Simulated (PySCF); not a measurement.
# C3HN (cyanoacetylene) at TPSS/def2-SVPD

Aim: the vertical singlet–triplet gap of C3HN (cyanoacetylene) at TPSS/def2-SVPD, from 2 runs. Input form: a Python script.

Program for the calculation: PySCF 2.14.0.

2 further runs of the same task are left out: 2 set aside as unsound or not needed.

**Measured values to compare with.**

NIST CCCBDB quotes, for the gas: dipole moment 3.72 D.

The runs below are set against these values where they give the same quantity.

### Step 1. The molecule

C3HN has 5 atoms, charge 0, and is taken as a singlet. SMILES: `C#CC#N`. The coordinates come from a PBE0-D4/def2-TZVP relaxation.

Bond lengths: C1–C2 1.201 Å, C2–C3 1.369 Å, C3–N4 1.154 Å, C1–H5 1.066 Å. Angles: C1–C2–C3 180.0°, C2–C3–N4 180.0°, C2–C1–H5 179.9°.

### Step 2. The energy at TPSS/def2-SVPD

job.py reads:

```python
from pyscf import gto, dft

mol = gto.Mole()
mol.atom = '''
C     -0.137800     1.253000     0.148800
C     -0.000300     0.068900     0.002100
C      0.157500    -1.280600    -0.165000
N      0.291100    -2.418400    -0.305600
H     -0.260600     2.303500     0.278300
'''
mol.spin = 0
mol.verbose = 3
mol.max_memory = 1860
mol.charge = 0
mol.basis = 'def2-svpd'
mol.build()

mf = dft.RKS(mol)
mf.xc = 'tpss'
mf.conv_tol = 1e-10
mf.grids.level = 5
mf.kernel()
if not mf.converged:
    mf = mf.newton().run(mf.mo_coeff, mf.mo_occ)

energy = mf.e_tot
print('E(%s) = %.9f' % ('TPSS', energy))
```

Run with:

```bash
$ OMP_NUM_THREADS=1 python job.py
```

Log:

```text
converged SCF energy = -169.484468460052
E(TPSS) = -169.484468460
```

Wall time 22 s (1 thread of Arm Neoverse V2, shared host); peak memory 0.47 GiB.

### Step 3. The triplet at the same level

job.py reads:

```python
from pyscf import gto, dft

system = gto.M(
    atom='''
C       -0.137800       1.253000       0.148800
C       -0.000300       0.068900       0.002100
C        0.157500      -1.280600      -0.165000
N        0.291100      -2.418400      -0.305600
H       -0.260600       2.303500       0.278300
''',
    spin=2,
    verbose=4,
    basis='def2-svpd',
    max_memory=1860,
    charge=0,
)

myscf = dft.UKS(system)
myscf.xc = 'tpss'
myscf.grids.level = 5
myscf.conv_tol = 1e-10
myscf.kernel()
if not myscf.converged:
    myscf = myscf.newton().run(myscf.mo_coeff, myscf.mo_occ)

energy = myscf.e_tot
print('E(%s) = %.9f' % ('TPSS', energy))
```

Run with:

```bash
$ OMP_NUM_THREADS=1 python job.py
```

Log:

```text
PySCF version 2.14.0

[INPUT] num. atoms = 5
[INPUT] num. electrons = 26
[INPUT] charge = 0
[INPUT] spin (= nelec alpha-beta = 2S) = 2
[INPUT] symmetry False subgroup None
[INPUT] Mole.unit = angstrom
[INPUT] Symbol           X                Y                Z      unit          X                Y                Z       unit  Magmom
[INPUT]  1 C     -0.137800000000   1.253000000000   0.148800000000 AA   -0.260404259965   2.367826834080   0.281191247335 Bohr   0.0
[INPUT]  2 C     -0.000300000000   0.068900000000   0.002100000000 AA   -0.000566917837   0.130202129983   0.003968424862 Bohr   0.0
[INPUT]  3 C      0.157500000000  -1.280600000000  -0.165000000000 AA    0.297631864619  -2.419983275118  -0.311804810553 Bohr   0.0
[INPUT]  4 N      0.291100000000  -2.418400000000  -0.305600000000 AA    0.550099274861  -4.570113659648  -0.577500303667 Bohr   0.0
[INPUT]  5 H     -0.260600000000   2.303500000000   0.278300000000 AA   -0.492462628062   4.352984127936   0.525910780466 Bohr   0.0

nuclear repulsion = 77.2500151174695
number of shells = 36
number of NR pGTOs = 130
number of NR cGTOs = 88
basis = def2-svpd
ecp = {}

[... 33 lines left out ...]
[... the frontier-level lines of each cycle are left out ...]
[... 1 line left out ...]
[... 1 line left out ...]
[... 5 lines left out ...]
[... 5 lines left out ...]
[... 5 lines left out ...]
[... 5 lines left out ...]
[... 5 lines left out ...]
[... 5 lines left out ...]
[... 5 lines left out ...]
[... 5 lines left out ...]
[... 5 lines left out ...]

cycle= 10 E= -169.321693776391  delta_E= -1.71e-07  |g|= 7.79e-05  |ddm|= 0.00155


cycle= 11 E= -169.321693782078  delta_E= -5.69e-09  |g|= 2.39e-05  |ddm|= 0.000666


cycle= 12 E= -169.321693782665  delta_E= -5.87e-10  |g|= 9.4e-06  |ddm|= 0.000176


cycle= 13 E= -169.321693782776  delta_E= -1.11e-10  |g|= 3.29e-06  |ddm|= 9.67e-05


cycle= 14 E= -169.321693782788  delta_E= -1.27e-11  |g|= 1.23e-06  |ddm|= 4.21e-05


Extra cycle  E= -169.321693782782  delta_E= 6.37e-12  |g|= 3.17e-06  |ddm|= 1.08e-05
converged SCF energy = -169.321693782782  <S^2> = 2.0073509  2S+1 = 3.0048966
E(TPSS) = -169.321693783
```

Wall time 56 s (1 thread of Arm Neoverse V2, shared host); peak memory 0.49 GiB.

### Step 4. Summary of results

Level: TPSS/def2-SVPD.

| quantity | value |
| --- | --- |
| singlet: total energy | -169.48447 Eh |
| singlet: dipole moment | 3.81 D |
| singlet: HOMO energy | -7.86 eV |
| singlet: LUMO energy | -2.41 eV |
| singlet: HOMO–LUMO gap | 5.45 eV |
| triplet: total energy | -169.32169 Eh |
| triplet: dipole moment | 3.73 D |
| triplet: HOMO energy (highest over α and β) | -3.49 eV |
| triplet: ⟨S²⟩ | 2.007 |
| vertical energy of the triplet above the singlet | 4.429 eV |

**Reading.** At this shape the triplet lies 4.43 eV (102 kcal/mol) above the singlet. At TPSS/def2-SVPD: Experiment gives 3.72 D for the dipole moment (NIST CCCBDB), so the computed value is 0.09 D (2.3 %) too high.
